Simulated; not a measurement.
According to PBE+D3(BJ) (plane waves, PAW), Nb in the bcc (W type) structure (Im-3m) relaxes to a = 3.267 Å.

Electronic character: metallic (no gap).

The bulk modulus is 1790 kbar. The relaxed-ion elastic constants in GPa are C11 = 263, C12 = 140, C44 = 18.0. The elastic constants imply a Debye temperature near 241 K.

Measured, for comparison: a (Å) 3.294 [static lattice; 0 K; as given in Daniel Mejia-Rodriguez, S. B. Trickey, Physical review. B. (2018), arXiv:1807.09216] against 3.267; B₀ (GPa) 173 [static lattice; 0 K; as given in Daniel Mejia-Rodriguez, S. B. Trickey, Physical review. B. (2018), arXiv:1807.09216] against 179; C11 (GPa) 253 [0 K or low temperature; 4 K; as given in Rui Wang, Xiaoxiao Ma, Linfeng Zhang et al., Physical Review Materials (2022), arXiv:2209.12322] against 263. The calculation is for a static lattice.

The PBE+D3(BJ) relaxation kept the symmetry of its start. The run is not spin-polarised. The pairwise dispersion correction was not fitted to metals. As this level gives no gap, shear constants depend on the k-mesh and smearing (Fermi–Dirac, 0.1 eV here). Spin–orbit coupling is left out wherever it is not named.

Potentials: the later of the program's two PAW sets.
